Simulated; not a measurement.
With the unnamed program at the LDA level (PAW), BeTe in the zinc blende structure (F-43m) relaxes to a = 5.554 Å. Te has 4 nearest neighbours from 2.41 Å (tetrahedral); Be has 4 nearest neighbours from 2.41 Å (tetrahedral). Its formation energy from the elements is -35 kJ/mol of atoms, with no fitted shifts.

The Kohn–Sham gap is 1.79 eV (indirect). The valence maximum lies at Γ and the conduction minimum at X (3 equivalent valleys). The electron mass is 0.25, 0.25, 1.3 mₑ (principal values).

The bulk modulus is 637 kbar. The relaxed-ion elastic constants in GPa are C11 = 106, C12 = 42.8, C44 = 53.3. The elastic constants imply a Debye temperature near 339 K. Without the LO–TO term the highest mode at Γ lies at 481 cm^-1.

Measured, for comparison: gap (eV) 2.80 [temperature not stated; as given in arXiv:1807.05623] against 1.79 (no spin–orbit coupling); a (Å) 5.626 [temperature not stated; as given in Fabio Bernardini, Maria Peressi, Vincenzo Fiorentini, Physical review. B, Condensed matter (2000), arXiv:cond-mat/0007180] against 5.554; B₀ (GPa) 67.0 [room temperature; as given in arXiv:2303.01780] against 63.7. The calculation is for a static lattice.

Symmetry was held in the LDA relaxation; of distortions, only those at the zone centre were tested. The references are the lowest solids computed at this level, not always the standard phases. Scalar-relativistic: spin–orbit coupling is off unless named, which matters more the heavier the elements.

Potentials: the later of the program's two PAW sets.
